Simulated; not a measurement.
We consider rock-salt BaO, described by r²SCAN50 (plane waves, PAW).

Numerical settings: plane-wave cutoff 520 eV, 8×8×8 k mesh, Fermi–Dirac smearing 0.01 eV, scalar-relativistic PAW data made under PBE.

Cell (relaxed at this level):

```cif
data_Ba4O4
_chemical_formula_sum 'Ba4 O4'
_space_group_name_H-M_alt 'Fm-3m'
_space_group_IT_number 225
_space_group_name_Hall '-F 4 2 3'
_cell_length_a 5.49653
_cell_length_b 5.49653
_cell_length_c 5.49653
_cell_angle_alpha 90.000
_cell_angle_beta 90.000
_cell_angle_gamma 90.000
loop_
_atom_site_label
_atom_site_type_symbol
_atom_site_symmetry_multiplicity
_atom_site_Wyckoff_symbol
_atom_site_fract_x
_atom_site_fract_y
_atom_site_fract_z
_atom_site_occupancy
Ba1 Ba 4 a 0.00000 0.00000 0.00000 1
O1 O 4 b 0.50000 0.50000 0.50000 1
```
(The calculation used a cell of 2 atoms; values per cell refer to that cell.)

Estimate the bulk modulus, band gap, Γ–Γ gap and pressure derivative B′ of the bulk modulus that the calculation returns.


- bulk modulus: 83.5 GPa
- band gap: 6.14 eV (on the SCF k mesh)
- Γ–Γ gap: 8.65 eV
- pressure derivative B′ of the bulk modulus: 4.5

Measured, for comparison: band gap 4.4 eV (temperature not stated, no zero-point or thermal correction; as tabulated in Abedi et al. (2022), arXiv:2211.14644); bulk modulus 74.1 GPa (300 K, no zero-point or thermal correction; as tabulated in Santana et al. (2016), arXiv:1608.06321). Computed (rounded) less measured: bulk modulus +13 %.

Spin–orbit coupling is not included.

It cost roughly 15 core-minutes of CPU time.

The program is a quantum-chemistry and plane-wave code.
